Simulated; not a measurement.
With plane-wave PAW PBEsol, AlNi in the CsCl type structure (Pm-3m) relaxes to a = 2.862 Å. Its formation energy from the elements is -0.67 eV/atom, with no fitted shifts.

Electronic character: metallic (no gap).

The bulk modulus is 173 GPa. The relaxed-ion elastic constants in GPa are C11 = 224, C12 = 147, C44 = 128. The elastic constants imply a Debye temperature near 529 K. The highest mode at Γ lies at 302 cm⁻¹.

Measured, for comparison: a (Å) 2.882 [static lattice; 0 K; as given in H. Levämäki, M. P. J. Punkkinen, K. Kokko et al., Physical Review B (2014), arXiv:1402.3671] against 2.862; B₀ (GPa) 156 [room temperature; as given in arXiv:1910.09660] against 173; ΔH_f (eV/atom) -0.64 [room temperature; 298 K; as given in Amanda Wang, Ryan Kingsbury, Matthew McDermott et al., Scientific Reports (2021), doi:10.1038/s41598-021-94550-5] against -0.67. The calculation is for a static lattice.

The PBEsol relaxation kept the symmetry of its start; of distortions, only those at the zone centre were tested. No spin polarisation was allowed. As this level gives no gap, shear constants depend on the k-mesh and smearing (Fermi–Dirac, 0.1 eV here). As this level gives no gap, phonon frequencies hold no LO–TO term and depend on the k-mesh and smearing (Fermi–Dirac, 0.1 eV here). The references are the lowest solids computed at this level, not always the standard phases.

Potentials: the earlier of the program's two PAW sets. The files were generated under PBE; for other functionals the program regenerates the frozen cores, and for LDA and PBEsol the local potential too.
